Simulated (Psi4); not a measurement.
# CS (carbon monosulfide), step by step

Aim: a geometry optimisation (PBE0-D4/def2-SVP), then vibrational wavenumbers of CS (carbon monosulfide). 

The calculation is run with Psi4 1.11.

**What was measured.**

NIST CCCBDB quotes, for the gas: dipole moment 1.98 D.

From Huber and Herzberg, Constants of Diatomic Molecules, for the gas: bond length 1.53494 Å; harmonic wavenumber 1285.08 cm⁻¹.

The runs below are set against these values where they give the same quantity.

## Step 1: Starting point

The species is CS (2 atoms), meant as a singlet with charge 0. As SMILES, `[C-]#[S+]`. The bond length is the measured one. The run starts from this shape.

Bond lengths: C1–S2 1.535 Å.

## Step 2: A structure relaxation at PBE0-D4/def2-SVP (density fitting) (run 1)

The input, input.in:

```
memory 1600 MB

molecule {
  C
  S 1 1.534941
  units angstrom
  symmetry c1
}

set {
  reference rks
  geom_maxiter 60
}

e_tot, wfn = optimize("pbe0-d4/def2-SVP", return_wfn=True)
print_variables()
```

Launch:

```
$ psi4 -i input.in -o input.out -n 1
```

input.out:

```text
[...]
  Running in c1 symmetry.
[...]
  Nuclear repulsion =   33.096394079199136
[...]
  Multiplicity = 1
[...]
  Nalpha       = 11
  Nbeta        = 11
[...]
    Number of basis functions: 32
[...]
   @DF-RKS iter   1:  -435.76244475789008   -2.40530e-01   1.27327e-02 ADIIS/DIIS
[...]
   @DF-RKS iter  10:  -435.86576707573329   -5.68434e-14   4.35621e-10 DIIS
[...]
    Orbital Energies [Eh]
    ---------------------
    Doubly Occupied:
       1A    -89.054506     2A    -10.331724     3A     -8.061519
       4A     -5.998875     5A     -5.998796     6A     -5.998796
       7A     -0.862111     8A     -0.535025     9A     -0.371557
      10A     -0.371557    11A     -0.323891
[...]
  @DF-RKS Final Energy:  -435.86576707573329
   => Energetics <=
    Nuclear Repulsion Energy =             33.0963940791991362
    One-Electron Energy =                -665.6214066191646452
    Two-Electron Energy =                 219.9156222272146408
    DFT Exchange-Correlation Energy =     -23.2556353447280735
    Empirical Dispersion Energy =          -0.0007414182543618
    VV10 Nonlocal Energy =                  0.0000000000000000
    Total Energy =                       -435.8657670757332880
[...]
 Multipole Moments:
 ------------------------------------------------------------------------------------
     Multipole            Electronic (a.u.)      Nuclear  (a.u.)        Total (a.u.)
 ------------------------------------------------------------------------------------
 L = 1.  Multiply by 2.5417464519 to convert [e a0] to [Debye]
 Dipole X            :         -0.0000000            0.0000000           -0.0000000
 Dipole Y            :         -0.0000000            0.0000000           -0.0000000
 Dipole Z            :          0.6971756            0.0110540            0.7082295
 Magnitude           :                                                    0.7082295
[...]
  -Total Gradient:
     Atom            X                  Y                   Z
    ------   -----------------  -----------------  -----------------
       1        0.000000000000     0.000000000000     0.000257367975
       2       -0.000000000000    -0.000000000000    -0.000253743754
[...]
    Final optimized geometry and variables:
    Molecular point group: c1
    Full point group: C_inf_v
    Geometry (in Angstrom), charge = 0, multiplicity = 1:
    C
    S             1    1.534941
  Variable Map:
  ----------------------------------------------------------------------------
  "CURRENT ENERGY"                                  =>    -435.865767075733
  "CURRENT REFERENCE ENERGY"                        =>    -435.865767075733
  "DD SOLVATION ENERGY"                             =>       0.000000000000
  "DFT FUNCTIONAL TOTAL ENERGY"                     =>    -435.865025657479
  "DFT TOTAL ENERGY"                                =>    -435.865767075733
  "DFT VV10 ENERGY"                                 =>       0.000000000000
[...]
```

On the terminal:

```text
Optimizer: Optimization complete!
```

Wall time 5.1 s (1 thread of Intel Xeon Platinum 8488C (Sapphire Rapids), shared host); peak memory 0.25 GiB.

## Step 3: The harmonic vibrations at PBE0-D4/def2-SVP (density fitting) (run 2)

The input, calc.inp:

```
memory 1600 mb

molecule molecule1 {
  0 1
  C      0.000000     0.000000     0.000000
  S      0.000000     0.000000     1.534941
  units angstrom
  symmetry c1
}

set t 400.0
set rotational_symmetry_number 1

e_tot = freq("pbe0-d4/def2-SVP")
print_variables()
```

Launch:

```
$ psi4 calc.inp calc.out -n 1
```

calc.out:

```text
[...]
  Running in c1 symmetry.
[...]
  Nuclear repulsion =   33.096394079199136
[...]
  Multiplicity = 1
[...]
  Nalpha       = 11
  Nbeta        = 11
[...]
    Number of basis functions: 32
[...]
   @DF-RKS iter   1:  -435.76244475794726   -2.40530e-01   1.27327e-02 ADIIS/DIIS
[...]
   @DF-RKS iter  10:  -435.86576578976229    0.00000e+00   4.30437e-10 DIIS
[...]
    Orbital Energies [Eh]
    ---------------------
    Doubly Occupied:
       1A    -89.054447     2A    -10.331490     3A     -8.061512
       4A     -5.998864     5A     -5.998785     6A     -5.998785
       7A     -0.862368     8A     -0.534983     9A     -0.371700
      10A     -0.371700    11A     -0.323796
[...]
  @DF-RKS Final Energy:  -435.86576578976229
   => Energetics <=
    Nuclear Repulsion Energy =             33.1157193726172494
    One-Electron Energy =                -665.6596037251968028
    Two-Electron Energy =                 219.9349445660278946
    DFT Exchange-Correlation Energy =     -23.2560845788183208
    Empirical Dispersion Energy =          -0.0007414243922830
    VV10 Nonlocal Energy =                  0.0000000000000000
    Total Energy =                       -435.8657657897622926
[...]
 Multipole Moments:
 ------------------------------------------------------------------------------------
     Multipole            Electronic (a.u.)      Nuclear  (a.u.)        Total (a.u.)
 ------------------------------------------------------------------------------------
 L = 1.  Multiply by 2.5417464519 to convert [e a0] to [Debye]
 Dipole X            :          0.0000000            0.0000000            0.0000000
 Dipole Y            :         -0.0000000            0.0000000           -0.0000000
 Dipole Z            :          0.6985557            0.0110475            0.7096032
 Magnitude           :                                                    0.7096032
[...]
  -Total Gradient:
     Atom            X                  Y                   Z
    ------   -----------------  -----------------  -----------------
       1        0.000000000000     0.000000000000     0.001279353149
       2        0.000000000000     0.000000000000    -0.001276013061
[...]
  ==> Harmonic Vibrational Analysis <==
[...]
  Freq [cm^-1]                1350.5957
[...]
  IR activ [km/mol]            73.5774
[...]
  Total E_0, Enthalpy at 0 [K]                                                         -435.86269019 [Eh]
[...]
  Total H, Enthalpy at  400.00 [K]                                                     -435.85820849 [Eh]
[...]
  Total G, Gibbs energy at  400.00 [K]                                                 -435.89160062 [Eh]
[...]
```

It took 12 s on 1 thread of Intel Xeon Platinum 8488C (Sapphire Rapids), shared host; peak memory 0.26 GiB.

## Step 4: Outcome

```
                                                                       quantity             value
                               run 1, PBE0-D4/def2-SVP: total energy at the end     -435.86577 Eh
                                         run 1, PBE0-D4/def2-SVP: dipole moment            1.80 D
                                           run 1, PBE0-D4/def2-SVP: HOMO energy          -8.81 eV
                                           run 1, PBE0-D4/def2-SVP: LUMO energy          -2.17 eV
                                         run 1, PBE0-D4/def2-SVP: HOMO–LUMO gap           6.65 eV
                                           run 1, PBE0-D4/def2-SVP: bond length           1.535 Å
                                     run 1, PBE0-D4/def2-SVP: dispersion energy      -1.95 kJ/mol
                                   run 2, PBE0-D4/def2-SVP: harmonic wavenumber         1351 cm⁻¹
                                     run 2, PBE0-D4/def2-SVP: zero-point energy        8.1 kJ/mol
run 2, PBE0-D4/def2-SVP: ideal-gas entropy at 400 K (symmetry number 1 as used)  52.4 cal/(mol K)
```

**Reading.** The one mode (run 2, PBE0-D4/def2-SVP) is real, so the shape is a minimum at this level. The measured dipole moment is 1.98 D (NIST CCCBDB); the computed value is 0.18 D (9 %) too low. The measured harmonic wavenumber is 1285 cm⁻¹ (Huber and Herzberg, Constants of Diatomic Molecules); the computed value is 66 cm⁻¹ (5 %) too high.
